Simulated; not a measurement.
# The cluster TiS2− (doublet): single points with varied inputs

How do the results and run time of the cluster TiS2− (doublet) respond when the settings are drawn wide?

The runs use an electronic-structure code, Gaussian basis; the settings change from run to run.

### 1 The molecule

An earlier PBE-D4 in a triple-zeta def2 set relaxation fixed the geometry.

3 atoms, charge -1, spin multiplicity 2.

Atoms are counted from 1 here; the program's logs count them from 0.

Bond lengths: Ti1–S2 2.142 Å, Ti1–S3 2.142 Å. Angles: S2–Ti1–S3 118.0°.

### 2 r2SCAN50/def2-mTZVPP

Set apart from the defaults: charge -2, multiplicity 1, unrestricted orbitals, atoms shaken by 0.03 Å, finite nuclei, the search for lower states set to off.

in.yaml

```yaml
crystal:
  periodic: [false, false, false]
  atoms:
    - {symbol: Ti, position_ang: [0.616039, 0.353749, -0.069483]}
    - {symbol: S, position_ang: [-0.536144, 0.181829, -1.807198]}
    - {symbol: S, position_ang: [-0.102711, -0.443017, 1.803394]}
basis:
  gaussian: {orbitals: def2-mTZVPP, nuclear_model: gaussian}
total_charge: -2
magnetization: {spin_polarized: true, initial_magnetization: 0}
hamiltonian: {xc: {name: r2SCAN50}}
scf: {lower_state_search: off}
```

On the command line:

```bash
$ dft run in.yaml --threads 4 --pin off --events-out ev --progress --plain --max-ram 3916MiB
```

What it wrote:

```text
Functional definition: r2SCAN50
  name "r2SCAN50"
  cite "Bursch, Neugebauer, Ehlert & Grimme, J. Chem. Phys. 156, 134105 (2022) doi:10.1063/5.0086040"
  cite "Furness, Kaplan, Ning, Perdew & Sun, J. Phys. Chem. Lett. 11, 8208 (2020) doi:10.1021/acs.jpclett.0c02405"
  cite "Furness, Kaplan, Ning, Perdew & Sun, J. Phys. Chem. Lett. 11, 9248 (2020) doi:10.1021/acs.jpclett.0c03077"
  parent r2scan
  parameter a = 0.5
  parameter k0 = 0.174
  parameter k1 = 0.065
  parameter a1 = 4.9479
  exchange = (1 - a)*r2scan_x(k0 = k0, k1 = k1, a1 = a1) + a*exact_x
  correlation = r2scan_c
these checks for a lower state are left out or cut short: stability, starts, cluster_reference, orbital_swaps, neighbouring_geometries, increment
821 factors; integrals over basis functions are off by at most 3.3e-4 eV
mean field evaluation 1: about -44772.3197 eV, gradient 3.7e1 eV
mean field evaluation 2: about -44419.6742 eV, gradient 3.4e2 eV
mean field evaluation 4: about -44776.5493 eV, gradient 3.4e1 eV
mean field evaluation 8: about -44781.0558 eV, gradient 5.1e-1 eV
mean field evaluation 16: about -44781.1308 eV, gradient 4.9e-3 eV
mean field evaluation 32: about -44781.1308 eV, gradient 8.9e-6 eV
mean field -44781.13078428 eV, -1645.6762025818 hartree, gradient 8.9e-6 eV, S^2 0.000000; 0 other end points of the search recorded, 0 dependent functions left out
reference -44781.13079874 eV, -1645.6762031129 hartree; 28, 28 occupied and 59, 59 virtual orbitals, 821 factors
Total energy: -44781.13079874 eV, -1645.6762031129 hartree
Checks for a lower state left out: stability, starts, cluster_reference, orbital_swaps, neighbouring_geometries, increment
```

Run time: 2.9 s. Hardware: 4 threads of Arm Neoverse V2, shared host.

⟨S²⟩ 0.000.

### 3 B2PLYP/def2-SVP

in.yaml

```yaml
crystal:
  periodic: [false, false, false]
  atoms:
    - {symbol: Ti, position_ang: [0.645184, 0.352570, -0.014860]}
    - {symbol: S, position_ang: [-0.530971, 0.129235, -1.791096]}
    - {symbol: S, position_ang: [-0.114213, -0.481805, 1.805956]}
basis:
  gaussian: {orbitals: def2-SVP}
total_charge: -1
magnetization: {spin_polarized: true, initial_magnetization: 1}
hamiltonian: {xc: {name: B2PLYP}}
scf: {omitted_lower_state_checks: [starts]}
```

The command is unchanged.

What it wrote (excerpt; [...] marks lines left out):

```text
Functional definition: B2PLYP
  name "B2PLYP"
  cite "Grimme, J. Chem. Phys. 124, 034108 (2006) doi:10.1063/1.2148954"
  cite "Becke, Phys. Rev. A 38, 3098 (1988) doi:10.1103/PhysRevA.38.3098"
  cite "Lee, Yang & Parr, Phys. Rev. B 37, 785 (1988) doi:10.1103/PhysRevB.37.785"
[...]
666 factors; integrals over basis functions are off by at most 7.9e-4 eV
[...]
mean field -44760.19925629 eV, -1644.9069831157 hartree, gradient 6.4e-6 eV, S^2 0.793682; 0 other end points of the search recorded, 0 dependent functions left out
15 core orbitals not correlated: weight in the atoms' cores, before any rotation towards them, 1.000 or more for the frozen orbitals, at most 0.000 for the correlated occupied ones
reference -44760.19941929 eV, -1644.9069891062 hartree; 13, 12 occupied and 39, 40 virtual orbitals, 666 factors
second order -18.75995902 eV of doubles, -0.00000000 eV of singles
Total energy: -44765.26460823 eV, -1645.0931313662 hartree
Checks for a lower state left out: starts
```

Run time: 2.6 s. Hardware: 4 threads of Arm Neoverse V2, shared host.

⟨S²⟩ 0.794.

### 4 wB97/6-31G*

Edit in.yaml of step 3 so:

```diff
@@ -7,6 +7,6 @@
 basis:
-  gaussian: {orbitals: def2-SVP}
+  gaussian: {orbitals: "6-31G*"}
 total_charge: -1
 magnetization: {spin_polarized: true, initial_magnetization: 1}
-hamiltonian: {xc: {name: B2PLYP}}
-scf: {omitted_lower_state_checks: [starts]}
+hamiltonian: {xc: {name: wB97}}
+output: {forces: true}
```

The command is unchanged.

What it wrote (excerpt; [...] marks lines left out):

```text
Functional definition: wB97
  name "wB97"
  cite "Chai & Head-Gordon, J. Chem. Phys. 128, 084106 (2008) doi:10.1063/1.2834918"
  cite "Becke, J. Chem. Phys. 107, 8554 (1997) doi:10.1063/1.475007"
[...]
  # The coefficients of nought are those of the uniform gas.
[...]
      + integral(e_c_pw_opposite_spin*poly(b97_u_opposite, 1, cos1, cos2, cos3, cos4))
822 factors; their error is unknown
207 factors; integrals over basis functions are off by at most 9.3e-5 eV
[...]
mean field -44785.42402639 eV, -1645.8339763190 hartree, gradient 9.2e-6 eV, S^2 0.759059; 4 other end points of the search recorded, 0 dependent functions left out
[...]
reference -44785.42401495 eV, -1645.8339758988 hartree; 28, 27 occupied and 46, 47 virtual orbitals, 822 factors
Total energy: -44785.42401495 eV, -1645.8339758988 hartree
Atom 0 at     0.645184     0.352570    -0.014860 Å, force    -0.933732    -0.510251     0.021506 eV/Å
Atom 1 at    -0.530971     0.129235    -1.791096 Å, force     0.484004     0.229998     0.137165 eV/Å
Atom 2 at    -0.114213    -0.481805     1.805956 Å, force     0.449728     0.280253    -0.158671 eV/Å
Dipole moment:     1.115966     0.609836    -0.025703 e Å
```

Run time: 13 s. Hardware: 4 threads of Arm Neoverse V2, shared host.

Largest force 1.064 eV/Å, ⟨S²⟩ 0.759.

### 5 The runs in one table

| level | charge | multiplicity | geometry | functions | energy (eV) | time |
| --- | --- | --- | --- | --- | --- | --- |
| r2SCAN50/def2-mTZVPP | -2 | 1 | shaken | 87 | -44781.131 | 2.9 s |
| B2PLYP/def2-SVP | -1 | 2 | relaxed | 67 | -44765.265 | 2.6 s |
| wB97/6-31G* | -1 | 2 | relaxed | 74 | -44785.424 | 13 s |

### 6 Results

| quantity | value |
| --- | --- |
| runs | 3 |
| quickest | B2PLYP/def2-SVP, 2.6 s |
| slowest | wB97/6-31G*, 13 s |
| spread of total energies, same state and geometry | 20.2 eV |

**Reading.** Run time spans a factor of 5, from B2PLYP/def2-SVP to wB97/6-31G*. The jobs differ in tasks and options as well as level. The totals spread over 20 eV; they can't be compared across methods or bases. At the PBE-D4/def2-TZVPD geometry and in the same state, the sound runs without point charges leave forces up to 1.06 eV/Å (wB97/6-31G*).

A small anion of this charge may not be bound in the gas phase; the finite basis can hold electrons that would leave.
